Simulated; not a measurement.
**C₃H₅+: one molecule under many settings**

How do the results and run time of C₃H₅+ respond when the settings are drawn wide?

Method: the settings change from run to run; program: unnamed code, Gaussian basis.

## (1) The molecule

The structure was relaxed beforehand with PBE0-D4 in a triple-zeta def2 set.

SMILES `C=C[CH2+]`, 8 atoms, charge 1, spin multiplicity 1.

Atoms are counted from 1 here; the program's logs count them from 0.

Bond lengths: C1–C2 1.375 Å, C1–H4 1.087 Å, C1–H5 1.087 Å, C2–C3 1.375 Å, C2–H6 1.084 Å, C3–H7 1.087 Å, C3–H8 1.087 Å. Angles: C2–C1–H4 121.0°, C2–C1–H5 121.7°, H4–C1–H5 117.3°, C1–C2–C3 118.0°, C1–C2–H6 121.0°, C3–C2–H6 121.0°, C2–C3–H7 121.0°, C2–C3–H8 121.7°, H7–C3–H8 117.3°.

## (2) revPBE/cc-pVTZ-DK

This run has atoms shaken by 0.15 Å, the search for lower states set to full.

Contents of in.yaml:

```yaml
crystal:
  periodic: [false, false, false]
  atoms:
    - {symbol: C, position_ang: [-0.219750, 0.850354, -0.566979]}
    - {symbol: C, position_ang: [-0.022231, 0.258125, 0.401847]}
    - {symbol: C, position_ang: [0.241443, -1.123182, 0.357952]}
    - {symbol: H, position_ang: [-0.916495, 0.334572, -1.473633]}
    - {symbol: H, position_ang: [-0.309329, 2.135601, -0.641335]}
    - {symbol: H, position_ang: [1.023497, 0.883325, 0.920312]}
    - {symbol: H, position_ang: [-0.423891, -1.696514, -0.176249]}
    - {symbol: H, position_ang: [0.406369, -1.564478, 1.058125]}
basis:
  gaussian: {orbitals: cc-pVTZ-DK}
total_charge: 1
hamiltonian: {xc: {name: revPBE}}
scf: {lower_state_search: full}
output: {forces: true}
```

Run with:

```bash
> dft run in.yaml --threads 2 --pin off --events-out ev --progress --plain --max-ram 32768MiB --backend cpu
```

Standard output, shortened:

```text
Functional definition: revPBE
  name "revPBE"
  cite "Zhang & Yang, Phys. Rev. Lett. 80, 890 (1998) doi:10.1103/PhysRevLett.80.890"
  cite "Perdew, Burke & Ernzerhof, Phys. Rev. Lett. 77, 3865 (1996) doi:10.1103/PhysRevLett.77.3865"
[...]
795 factors; their error is unknown
[...]
mean field -3177.42451674 eV, -116.7681972547 hartree, gradient 2.7e-5 eV, S^2 0.000000; 3 other end points of the search recorded, 0 dependent functions left out
[...]
reference -3177.42455497 eV, -116.7681986596 hartree; 11, 11 occupied and 149, 149 virtual orbitals, 795 factors
Total energy: -3177.42455497 eV, -116.7681986596 hartree
Relativity: scalar
Atom 0 at    -0.219750     0.850354    -0.566979 Å, force    -8.924626    12.897196   -19.280733 eV/Å
Atom 1 at    -0.022231     0.258125     0.401847 Å, force    11.175161    -8.321086    16.339091 eV/Å
Atom 2 at     0.241443    -1.123182     0.357952 Å, force    -6.844869     9.869699   -10.919155 eV/Å
Atom 3 at    -0.916495     0.334572    -1.473633 Å, force     2.157406     1.238080     1.621186 eV/Å
Atom 4 at    -0.309329     2.135601    -0.641335 Å, force     0.759376    -3.615028     0.000547 eV/Å
Atom 5 at     1.023497     0.883325     0.920312 Å, force    -3.179202    -1.494441     0.301516 eV/Å
Atom 6 at    -0.423891    -1.696514    -0.176249 Å, force    -1.279589    -1.443880    -2.789570 eV/Å
Atom 7 at     0.406369    -1.564478     1.058125 Å, force     6.136344    -9.130540    14.727116 eV/Å
Dipole moment:     0.054524    -0.150588    -0.063619 e Å
```

Wall time 3.5 s (2 threads, shared host).

Largest force 24.854 eV/Å.

## (3) wB97X/aug-cc-pVDZ

Set apart from the defaults: unrestricted orbitals.

Contents of in.yaml:

```yaml
crystal:
  periodic: [false, false, false]
  atoms:
    - {symbol: C, position_ang: [-0.425754, 0.914171, -0.631464]}
    - {symbol: C, position_ang: [0.302416, 0.284461, 0.350010]}
    - {symbol: C, position_ang: [0.241594, -1.087279, 0.418497]}
    - {symbol: H, position_ang: [-1.031348, 0.343677, -1.331709]}
    - {symbol: H, position_ang: [-0.421800, 1.995756, -0.741303]}
    - {symbol: H, position_ang: [0.906607, 0.852475, 1.048812]}
    - {symbol: H, position_ang: [-0.364598, -1.656032, -0.282638]}
    - {symbol: H, position_ang: [0.792893, -1.647218, 1.169795]}
basis:
  gaussian: {orbitals: aug-cc-pVDZ}
total_charge: 1
magnetization: {spin_polarized: true, initial_magnetization: 0}
hamiltonian: {xc: {name: wB97X}}
output: {forces: true}
```

The command is unchanged.

Standard output, shortened:

```text
Functional definition: wB97X
  name "wB97X"
  cite "Chai & Head-Gordon, J. Chem. Phys. 128, 084106 (2008) doi:10.1063/1.2834918"
  cite "Becke, J. Chem. Phys. 107, 8554 (1997) doi:10.1063/1.475007"
[...]
  # The coefficients of nought are those of the uniform gas.
[...]
      + exact_x_lr(omega)
[...]
      + integral(e_c_pw_opposite_spin*poly(b97_u_opposite, 1, cos1, cos2, cos3, cos4))
1016 factors; their error is unknown
542 factors; integrals over basis functions are off by at most 1.7e-6 eV
[...]
mean field -3182.01355933 eV, -116.9368414592 hartree, gradient 1.3e-5 eV, S^2 0.000000; 1 other end points of the search recorded, 0 dependent functions left out
[...]
reference -3182.01352226 eV, -116.9368400967 hartree; 11, 11 occupied and 103, 103 virtual orbitals, 1016 factors
Total energy: -3182.01352226 eV, -116.9368400967 hartree
Atom 0 at    -0.425754     0.914171    -0.631464 Å, force    -0.047860    -0.013340    -0.058779 eV/Å
Atom 1 at     0.302416     0.284461     0.350010 Å, force     0.106780     0.100111     0.123409 eV/Å
Atom 2 at     0.241594    -1.087279     0.418497 Å, force    -0.031706    -0.061705    -0.033289 eV/Å
Atom 3 at    -1.031348     0.343677    -1.331709 Å, force    -0.145082    -0.124639    -0.169027 eV/Å
Atom 4 at    -0.421800     1.995756    -0.741303 Å, force     0.000924     0.248646    -0.024986 eV/Å
Atom 5 at     0.906607     0.852475     1.048812 Å, force     0.129496     0.121884     0.149677 eV/Å
Atom 6 at    -0.364598    -1.656032    -0.282638 Å, force    -0.139231    -0.142545    -0.159861 eV/Å
Atom 7 at     0.792893    -1.647218     1.169795 Å, force     0.126680    -0.128411     0.172855 eV/Å
Dipole moment:    -0.072853    -0.068544    -0.084344 e Å
```

Run time: 18 s. Hardware: 2 threads, shared host; peak memory 0.44 GiB.

Largest force 0.255 eV/Å, ⟨S²⟩ 0.000.

## (4) wB97/aug-pcseg-2

Options: atoms shaken by 0.03 Å, a grid of angular degree 23, a point charge of 0.50 e beside it, high accuracy.

Contents of in.yaml:

```yaml
crystal:
  periodic: [false, false, false]
  atoms:
    - {symbol: C, position_ang: [-0.458809, 0.915714, -0.664382]}
    - {symbol: C, position_ang: [0.296685, 0.253861, 0.339231]}
    - {symbol: C, position_ang: [0.223249, -1.137001, 0.401360]}
    - {symbol: H, position_ang: [-1.033687, 0.336437, -1.334015]}
    - {symbol: H, position_ang: [-0.433486, 1.965394, -0.729986]}
    - {symbol: H, position_ang: [0.917894, 0.815539, 1.076559]}
    - {symbol: H, position_ang: [-0.377308, -1.655384, -0.318651]}
    - {symbol: H, position_ang: [0.814602, -1.600976, 1.164949]}
basis:
  gaussian: {orbitals: aug-pcseg-2, final_grid: {core_spheres: 8, valence_spheres: 7, degree: 23}, point_charges: [{charge: 0.50, position_ang: [5.180, -0.119, 0.131]}]}
total_charge: 1
hamiltonian: {xc: {name: wB97}}
accuracy: high
```

The command is unchanged.

Standard output, shortened:

```text
Functional definition: wB97
  name "wB97"
  cite "Chai & Head-Gordon, J. Chem. Phys. 128, 084106 (2008) doi:10.1063/1.2834918"
  cite "Becke, J. Chem. Phys. 107, 8554 (1997) doi:10.1063/1.475007"
[...]
  # The coefficients of nought are those of the uniform gas.
[...]
      + integral(e_c_pw_opposite_spin*poly(b97_u_opposite, 1, cos1, cos2, cos3, cos4))
3728 factors; integrals over basis functions are off by at most 3.2e-9 eV
929 factors; integrals over basis functions are off by at most 1.8e-9 eV
[...]
mean field -3181.52211198 eV, -116.9187811022 hartree, gradient 6.5e-8 eV, S^2 0.000000; 0 other end points of the search recorded, 0 dependent functions left out
reference -3181.52211074 eV, -116.9187810564 hartree; 11, 11 occupied and 242, 242 virtual orbitals, 3728 factors
Total energy: -3181.52211074 eV, -116.9187810564 hartree
```

Wall time 27 s (2 threads, shared host); peak memory 1.9 GiB.

## (5) r2SCAN50/cc-pVTZ

Set apart from the defaults: finite nuclei, D3(BJ) dispersion, the search for lower states set to light.

Contents of in.yaml:

```yaml
crystal:
  periodic: [false, false, false]
  atoms:
    - {symbol: C, position_ang: [-0.425754, 0.914171, -0.631464]}
    - {symbol: C, position_ang: [0.302416, 0.284461, 0.350010]}
    - {symbol: C, position_ang: [0.241594, -1.087279, 0.418497]}
    - {symbol: H, position_ang: [-1.031348, 0.343677, -1.331709]}
    - {symbol: H, position_ang: [-0.421800, 1.995756, -0.741303]}
    - {symbol: H, position_ang: [0.906607, 0.852475, 1.048812]}
    - {symbol: H, position_ang: [-0.364598, -1.656032, -0.282638]}
    - {symbol: H, position_ang: [0.792893, -1.647218, 1.169795]}
basis:
  gaussian: {orbitals: cc-pVTZ, nuclear_model: gaussian}
total_charge: 1
hamiltonian: {xc: {name: r2SCAN50}, dispersion: d3bj}
scf: {lower_state_search: light}
output: {forces: true}
```

The command is unchanged.

Standard output, shortened:

```text
Warning: the engine holds no damping parameters fitted to this dispersion correction and functional, so the run takes those fitted to r2scan50 beside the three-body term, which d3bj leaves out (hamiltonian.dispersion, under Limitations)
Functional definition: r2SCAN50
  name "r2SCAN50"
  cite "Bursch, Neugebauer, Ehlert & Grimme, J. Chem. Phys. 156, 134105 (2022) doi:10.1063/5.0086040"
  cite "Furness, Kaplan, Ning, Perdew & Sun, J. Phys. Chem. Lett. 11, 8208 (2020) doi:10.1021/acs.jpclett.0c02405"
  cite "Furness, Kaplan, Ning, Perdew & Sun, J. Phys. Chem. Lett. 11, 9248 (2020) doi:10.1021/acs.jpclett.0c03077"
  parent r2scan
[...]
876 factors; their error is unknown
[...]
mean field -3181.06640470 eV, -116.9020341685 hartree, gradient 3.6e-5 eV, S^2 0.000000; 0 other end points of the search recorded, 0 dependent functions left out
[...]
reference -3181.06640969 eV, -116.9020343518 hartree; 11, 11 occupied and 149, 149 virtual orbitals, 876 factors
Total energy: -3181.10394116 eV, -116.9034136080 hartree
Atom 0 at    -0.425754     0.914171    -0.631464 Å, force     0.074956    -0.146839     0.109581 eV/Å
Atom 1 at     0.302416     0.284461     0.350010 Å, force    -0.052621    -0.049909    -0.061207 eV/Å
Atom 2 at     0.241594    -1.087279     0.418497 Å, force    -0.035299     0.183844    -0.063792 eV/Å
Atom 3 at    -1.031348     0.343677    -1.331709 Å, force     0.202005     0.172151     0.235498 eV/Å
Atom 4 at    -0.421800     1.995756    -0.741303 Å, force     0.007284    -0.355993     0.047178 eV/Å
Atom 5 at     0.906607     0.852475     1.048812 Å, force    -0.212180    -0.199339    -0.245521 eV/Å
Atom 6 at    -0.364598    -1.656032    -0.282638 Å, force     0.192884     0.199208     0.221075 eV/Å
Atom 7 at     0.792893    -1.647218     1.169795 Å, force    -0.177028     0.196876    -0.242811 eV/Å
Dipole moment:    -0.078784    -0.074124    -0.091211 e Å
```

Run time: 3.5 s. Hardware: 2 threads, shared host; peak memory 0.3 GiB.

Largest force 0.381 eV/Å.

## (6) wPBEh/def2-TZVPD

This run has multiplicity 3, restricted open-shell orbitals, a point charge of 1.00 e beside it.

in.yaml, as its differences from that of step 5:

```diff
@@ -12,6 +12,5 @@
 basis:
-  gaussian: {orbitals: cc-pVTZ, nuclear_model: gaussian}
+  gaussian: {orbitals: def2-TZVPD, point_charges: [{charge: 1.00, position_ang: [4.472, -0.468, 0.297]}]}
 total_charge: 1
-hamiltonian: {xc: {name: r2SCAN50}, dispersion: d3bj}
-scf: {lower_state_search: light}
-output: {forces: true}
+magnetization: {spin_polarized: false, initial_magnetization: 2}
+hamiltonian: {xc: {name: wPBEh}}
```

Same command.

Standard output, shortened:

```text
Functional definition: wPBEh
  name "wPBEh"
  cite "Heyd, Scuseria & Ernzerhof, J. Chem. Phys. 118, 8207 (2003) doi:10.1063/1.1564060"
  cite "Krukau, Vydrov, Izmaylov & Scuseria, J. Chem. Phys. 125, 224106 (2006) doi:10.1063/1.2404663"
  cite "Heyd & Scuseria, J. Chem. Phys. 120, 7274 (2004) doi:10.1063/1.1668634"
  cite "Ernzerhof & Perdew, J. Chem. Phys. 109, 3313 (1998) doi:10.1063/1.476928"
  cite "Perdew, Burke & Ernzerhof, Phys. Rev. Lett. 77, 3865 (1996) doi:10.1103/PhysRevLett.77.3865"
  parent pbe
[...]
777 factors; their error is unknown
133 factors; integrals over basis functions are off by at most 5.1e-7 eV
[...]
mean field -3174.28028120 eV, -116.6526487297 hartree, gradient 2.4e-5 eV, S^2 2.000000; 0 other end points of the search recorded, 0 dependent functions left out
reference -3174.28031788 eV, -116.6526500777 hartree; 12, 10 occupied and 144, 146 virtual orbitals, 777 factors
Total energy: -3174.28031788 eV, -116.6526500777 hartree
```

Run time: 6 s. Hardware: 2 threads, shared host; peak memory 0.33 GiB.

[end of part 1 of 2]
